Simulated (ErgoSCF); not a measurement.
**[NH4]+ (ammonium): levels of theory compared**

We compute a comparison of 4 runs (HF/STO-3G, HF/def2-SVP, PBE0/def2-SVP, PBE0/pcseg-2) of [NH4]+ (ammonium). 

Program for the calculation: ErgoSCF 3.8.

**What is known from experiment.**

The rotational data for the gas-phase ion belong to the deuterated isotopologue $\mathrm{NH_3D^+}$, a prolate symmetric top. Its ground-state constant is $B_0 = 131412.1315 \pm 0.013$ MHz ($1\sigma$), from millimetre-wave action spectroscopy of ions in a 4 K trap, fitted together with earlier ro-vibrational data [2]. The $J_K = 1_0$–$0_0$ frequency, equal to $2B_0 - 4D_J$, is $262817 \pm 6$ MHz ($3\sigma$), derived from infrared laser spectra, in a discharge, of the isotopologue's $\nu_4$ band, which is an N–H stretch and not the bend that carries this label in $\mathrm{NH_4^+}$ [1]. Zero-point motion places $B_0$ slightly below the equilibrium constant.

The vibrational values come from infrared spectra of ions in ices. The $\nu_4$ bend lies near 1450 cm$^{-1}$ in unphotolysed HNCO/NH$_3$ ice warmed to 120 K [4], near 1475 cm$^{-1}$ in photolysed H$_2$O/CO$_2$/NH$_3$/O$_2$ ices at 160 K [4], and near 1490 cm$^{-1}$ in ion-irradiated H$_2$O:NH$_3$:CO ice at 13 K [3]. Differences in matrix, counterion and temperature may explain the spread. A broad feature at 3000 cm$^{-1}$ in the HNCO/NH$_3$ ice is assigned to $\nu_1$, following earlier literature, and blends with overtones and combinations [4]. That stretch is infrared-inactive in the free tetrahedral ion, so the feature is a doubtful measure of its frequency.

Sources

[1] "Improved determination of the 1(0)-0(0) rotational frequency of NH3D+ from the high resolution spectrum of the v4 infrared band" (2013, arXiv:1306.3792)
[2] "Laboratory rotational ground state transitions of NH$_3$D$^+$ and CF$^+$" (2016, arXiv:1607.02369)
[3] "Radiolysis of ammonia-containing ices by energetic, heavy and highly charged ions inside dense astrophysical environments" (2009, arXiv:0910.3595)
[4] "Origin of the 6.85 micron band near young stellar objects: The ammonium ion (NH4+) revisited" (2002, arXiv:astro-ph/0212230)

This is context; the session makes no direct comparison.

## (1) The molecule

[NH4]+: 5 atoms, total charge +1, spin state singlet. SMILES: `[NH4+]`. The coordinates come from a GFN2-xTB relaxation.

Bond lengths: N1–H2 1.030 Å, N1–H3 1.029 Å, N1–H4 1.030 Å, N1–H5 1.030 Å. Angles: H2–N1–H3 109.5°, H2–N1–H4 109.4°, H2–N1–H5 109.5°, H3–N1–H4 109.5°, H3–N1–H5 109.4°, H4–N1–H5 109.5°.

## (2) A single-point energy at HF/STO-3G (run 1)

run.inp

```
# H4N
set_nthreads(1)
spin_polarization = 0
scf.output_mulliken_pop = 1
basis = "STO-3G"
tmpdir = "."
scf.use_diagonalization = 1
scf.max_number_of_iterations = 120
charge = 1
molecule_inline Angstrom
N      0.000080     0.000050    -0.000010
H      0.455870    -0.450720     0.805650
H     -0.977900     0.217540     0.236550
H      0.024080    -0.637350    -0.808220
H      0.497880     0.870480    -0.233970
EOF
run "HF"
```

The basis set STO-3G is read from a file made from the Basis Set Exchange's data (not shown).

Launch:

```console
$ ergo run.inp
```

What it wrote:

```text
INMA ERGO version 3.8
INMA reading input from file run.inp
INMA  spin_polarization := 0
INMA  output_mulliken_pop := 1
INMA  basis := STO-3G
INMA Basis really set to STO-3G
INMA  use_diagonalization := 1
INMA  max_number_of_iterations := 120
INMA  charge := 1
INMA N (charge=7.0) 0.000151 0.000094 -0.000019
INMA H (charge=1.0) 0.861469 -0.851737 1.522458
INMA H (charge=1.0) -1.847963 0.411091 0.447015
INMA H (charge=1.0) 0.045505 -1.204417 -1.527314
INMA H (charge=1.0) 0.940857 1.644969 -0.442139
INMA running HF
INMA Running HF
INSC SCF_general constructor, number of basis functions: 9
INSC Min internuclear distance:      1.94532 a.u.  =      1.02942 Angstrom
INSC Max internuclear distance:      3.17797 a.u.  =      1.68171 Angstrom
INSC Euclidean norm of overlap matrix =          2.34667306385  (acc 1.49e-08)
INSC Euclidean norm of invCholFactor after truncation =          1.95305857917
INSC Beginning of SCF cycle 1
INSC nuclearEnergy, energy_2el, energy = 16.280032, 25.635067, -41.341889
INSC Energy   1 =        -41.34188899039
INSC maxabs FDS-SDF is     5.83
INDE E_HOMO =         -1.37839120450
INDE E_LUMO =         -0.13481974748
INSC Beginning of SCF cycle 2
INSC nuclearEnergy, energy_2el, energy = 16.280032, 35.119548, -55.433913
INSC Energy   2 =        -55.43391298969
INSC maxabs FDS-SDF is    0.361
INSC using DIIS to get combined Fock matrix, number of iters used for DIIS:  2
INDE E_HOMO =         -0.75291448237
INDE E_LUMO =          0.38699483898
INSC Beginning of SCF cycle 3
INSC nuclearEnergy, energy_2el, energy = 16.280032, 30.443839, -55.842328
INSC Energy   3 =        -55.84232781595  ( diff     -0.408414826254699 )
INSC maxabs FDS-SDF is   0.0859
INSC using DIIS to get combined Fock matrix, number of iters used for DIIS:  3
INDE E_HOMO =         -0.99536923005
INDE E_LUMO =          0.23113445763
INSC Beginning of SCF cycle 4
INSC nuclearEnergy, energy_2el, energy = 16.280032, 31.323632, -55.868001
INSC Energy   4 =        -55.86800086754  ( diff     -0.025673051595618 )
INSC maxabs FDS-SDF is  0.00485
INSC using DIIS to get combined Fock matrix, number of iters used for DIIS:  4
INDE E_HOMO =         -1.00443892189
INDE E_LUMO =          0.22886762779
INSC Beginning of SCF cycle 5
INSC nuclearEnergy, energy_2el, energy = 16.280032, 31.327794, -55.868075
INSC Energy   5 =        -55.86807529188  ( diff     -0.000074424335580 )
INSC maxabs FDS-SDF is 0.000169
INSC using DIIS to get combined Fock matrix, number of iters used for DIIS:  5
INDE E_HOMO =         -1.00312166571
INDE E_LUMO =          0.22869802938
INSC Beginning of SCF cycle 6
INSC nuclearEnergy, energy_2el, energy = 16.280032, 31.327545, -55.868075
INSC Energy   6 =        -55.86807530305  ( diff     -0.000000011171110 )
INSC maxabs FDS-SDF is 7.14e-05
INSC using DIIS to get combined Fock matrix, number of iters used for DIIS:  6
INDE E_HOMO =         -1.00211856914
INDE E_LUMO =          0.22856766635
INSC Beginning of SCF cycle 7
INSC nuclearEnergy, energy_2el, energy = 16.280032, 31.327420, -55.868075
INSC Energy   7 =        -55.86807530504  ( diff     -0.000000001991253 )
INSC maxabs FDS-SDF is 7.62e-06
INSC using DIIS to get combined Fock matrix, number of iters used for DIIS:  7
INDE E_HOMO =         -1.00221524490
INDE E_LUMO =          0.22858014499
INSC Beginning of SCF cycle 8
INSC nuclearEnergy, energy_2el, energy = 16.280032, 31.327432, -55.868075
INSC Energy   8 =        -55.86807530507  ( diff     -0.000000000022908 )
INSC maxabs FDS-SDF is 6.44e-09
RESC CONVERGED after   8 iterations.
RESC FINAL ENERGY:        -55.86807530507
TISC Main SCF loop took      0.09 usr cpu s       0.01 sys cpu s       0.10 wall s
INSC SCF: dipole_moment_x [atomic units] =      -0.00004965
INSC SCF: dipole_moment_y [atomic units] =      -0.00005055
INSC SCF: dipole_moment_z [atomic units] =      -0.00000046
INSC Sum of Mulliken charges (electrons):      10.0000000
INSC Mulliken charge of atom 0 =      -0.4247476
INSC Mulliken charge of atom 1 =       0.3561885
INSC Mulliken charge of atom 2 =       0.3561674
INSC Mulliken charge of atom 3 =       0.3561840
INSC Mulliken charge of atom 4 =       0.3562076
INSC Sum of Mulliken atomic charges:       1.0000000
```

Wall time 0.5 s (1 thread of Arm Neoverse V1, shared host); peak memory 0.26 GiB.

## (3) The energy at HF/def2-SVP (run 2)

job.ego

```
# H4N, HF
set_nthreads("env")
molecule_inline Angstrom
N        0.000080       0.000050      -0.000010
H        0.455870      -0.450720       0.805650
H       -0.977900       0.217540       0.236550
H        0.024080      -0.637350      -0.808220
H        0.497880       0.870480      -0.233970
EOF
scf.max_number_of_iterations = 120
scf.use_diagonalization = 1
scf.output_mulliken_pop = 1
basis = "def2-SVP"
spin_polarization = 0
charge = 1
tmpdir = "."
run "HF"
```

The basis set def2-SVP is read from a file made from the Basis Set Exchange's data (not shown).

Launch:

```console
$ ergo job.ego
```

What it wrote:

```text
[...]
INSC SCF_general constructor, number of basis functions: 34
[...]
INSC Energy   1 =        -14.99637065793
[...]
INDE E_LUMO =         -0.09304607908
[...]
INSC Energy  10 =        -56.49833736592  ( diff     -0.000000000001975 )
[...]
RESC CONVERGED after  10 iterations.
RESC FINAL ENERGY:        -56.49833736592
[...]
INSC SCF: dipole_moment_x [atomic units] =      -0.00000898
INSC SCF: dipole_moment_y [atomic units] =      -0.00003467
INSC SCF: dipole_moment_z [atomic units] =      -0.00001023
[...]
```

Wall time 1.3 s (1 thread of Arm Neoverse V1, shared host); peak memory 0.26 GiB.

Run 3 isn't shown in full; the table further down has it.

## (4) The energy at PBE0/pcseg-2 (run 4)

input.xyz

```xyz
5

N      0.000080     0.000050    -0.000010
H      0.455870    -0.450720     0.805650
H     -0.977900     0.217540     0.236550
H      0.024080    -0.637350    -0.808220
H      0.497880     0.870480    -0.233970
```

input.ego

```
set_nthreads("env")
scf.output_mulliken_pop = 1
charge = 1
scf.max_number_of_iterations = 120
tmpdir = "."
XC.sparse_mode = 0
XC.radint = 1e-11
basis = "pcseg-2"
scf.use_diagonalization = 1
XC.angint = 41
molecule "input.xyz"
run "PBE0"
```

The basis set pcseg-2 is read from a file made from the Basis Set Exchange's data (not shown).

Launch:

```console
$ ergo input.ego
```

What it wrote:

```text
[...]
INDF Weighted mixed functional:
[...]
INSC Energy   1 =         -0.10501732289
[...]
INDE E_LUMO =         -0.22187484652
[...]
INSC Energy  11 =        -56.85605885383  ( diff     -0.000000000002998 )
[...]
RESC CONVERGED after  11 iterations.
RESC FINAL ENERGY:        -56.85605885383
[...]
INSC SCF: dipole_moment_x [atomic units] =      -0.00000931
INSC SCF: dipole_moment_y [atomic units] =      -0.00002881
INSC SCF: dipole_moment_z [atomic units] =      -0.00000753
[...]
```

Wall time 26 s (1 thread of Arm Neoverse V1, shared host); peak memory 0.26 GiB.

## (5) All runs side by side

| run | level | integration grid | radint | energy (Eh) | wall time |
| --- | --- | --- | --- | --- | --- |
| 1 | HF/STO-3G | – | – | -55.868075 | 0.5 s |
| 2 | HF/def2-SVP | – | – | -56.498337 | 1.3 s |
| 3 | PBE0/def2-SVP | Turbo | 1e-11 | -56.788640 | 2.4 s |
| 4 | PBE0/pcseg-2 | Turbo | 1e-11 | -56.856059 | 26 s |

## (6) Outcome

| quantity | value |
| --- | --- |
| run 4: total energy | -56.85606 Eh |

**Reading.** In run 1 the basis is minimal, so the values are rough. All runs together took 30 s, the longest 26 s.
